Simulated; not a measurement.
**SiPO (doublet): trial inputs and their diagnosis at a displaced geometry (v2)**

3 inputs are run for SiPO (doublet) as typed; the log has to tell whether the result can be used and what must change.

Method: the settings change from run to run; program: unnamed code, Gaussian basis.

25 further runs of the same task are left out: 5 for a known fault of the program, 8 that didn't finish, 12 set aside as unsound or not needed.

## Step 1: What is computed

The geometry is a PBE0/def2-TZVP stationary point (not a proven minimum) with its atoms shifted at random (size 0.100 Å).

3 atoms, charge 0, spin multiplicity 2.

Atoms are counted from 1 here; the program's logs count them from 0.

Bond lengths: O1–Si2 1.509 Å, Si2–P3 2.067 Å. Angles: O1–Si2–P3 171.5°.

As a file:

```xyz
3

O     0.08438    0.00522    1.68860
Si   -0.08050    0.01360    0.18859
P    -0.00388   -0.01883   -1.87719
```

## Step 2: Try 1

in.yaml reads:

```yaml
crystal:
  periodic: [false, false, false]
  atoms:
    - {symbol: O, position_ang: [0.084376, 0.005225, 1.688598]}
    - {symbol: Si, position_ang: [-0.080498, 0.013599, 0.188591]}
    - {symbol: P, position_ang: [-0.003878, -0.018825, -1.877189]}
basis:
  gaussian: {orbitals: cc-pVDZ}
magnetization: {spin_polarized: false, initial_magnetization: 1}
correlation: {method: sc_nevpt2, electrons: outside_noble_gas, active_space: {window: {electrons: 3, orbitals: 3}, states: [{multiplicity: 2, weights: [1, 1]}], root: 2}}
```

Run with:

```sh
$ dft run in.yaml --threads 1 --pin off --events-out ev --progress --plain --max-ram 2393MiB
```

Output:

```text
Error: the active space averages no state 2, counted from zero
```

It took 0.03 s on 1 thread of Arm Neoverse V1, shared host.

Diagnosis: The run was refused. The root asked for lies beyond the states averaged. Fix: average more states or name a lower root.

## Step 3: Try 2

in.yaml reads:

```yaml
crystal:
  periodic: [false, false, false]
  atoms:
    - {symbol: O, position_ang: [0.084376, 0.005225, 1.688598]}
    - {symbol: Si, position_ang: [-0.080498, 0.013599, 0.188591]}
    - {symbol: P, position_ang: [-0.003878, -0.018825, -1.877189]}
basis:
  gaussian: {orbitals: 6-31G}
magnetization: {spin_polarized: false, initial_magnetization: 1}
correlation: {method: ccsd_t, frozen_orbitals: {O: 0}}
scf: {omitted_lower_state_checks: [cluster_reference]}
output: {forces: true}
```

Same command.

Output:

```text
Functional definition: HF
  name "HF"
  cite "Fock, Z. Phys. 61, 126 (1930) doi:10.1007/BF01340294"
  parent pbe
  exchange = exact_x
  correlation = 0
these checks for a lower state are left out or cut short: cluster_reference
Error: "frozen_orbitals" has no count for Si
```

It took 0.03 s on 1 thread of Arm Neoverse V1, shared host.

What is wrong: The run was refused. The frozen-orbital counts are incomplete or too large. Cure: leave frozen_orbitals out, or give each element a count that its core has.

## Step 4: Try 3

in.yaml reads:

```yaml
crystal:
  periodic: [false, false, false]
  atoms:
    - {symbol: O, position_ang: [0.084376, 0.005225, 1.688598]}
    - {symbol: Si, position_ang: [-0.080498, 0.013599, 0.188591]}
    - {symbol: P, position_ang: [-0.003878, -0.018825, -1.877189]}
basis:
  gaussian: {orbitals: cc-pVDZ, fitting: {mean_field: def2-universal-jkfit}}
magnetization: {spin_polarized: false, initial_magnetization: 1}
correlation: {method: fic_mrcisd_q, electrons: outside_noble_gas}
scf: {lower_state_search: full}
output: {forces: true}
```

Same command.

Output:

```text
Error: this correlation method needs an active space: name one as the reference
```

Run time: 0.03 s. Hardware: 1 thread of Arm Neoverse V1, shared host.

Diagnosis: The run was refused. This method needs an active space and has none. Fix: add an active_space block.

## Step 5: How the runs ended

```csv
try,level,ended,cause,time
1,"NEVPT2(3,3)/cc-pVDZ",refused,the root asked for lies beyond the states averaged,0.03 s
2,CCSD(T) on ROHF/6-31G,refused,the frozen-orbital counts are incomplete or too large,0.03 s
3,'fic_mrcisd_q'/cc-pVDZ,refused,this method needs an active space and has none,0.03 s
```

3 refused.
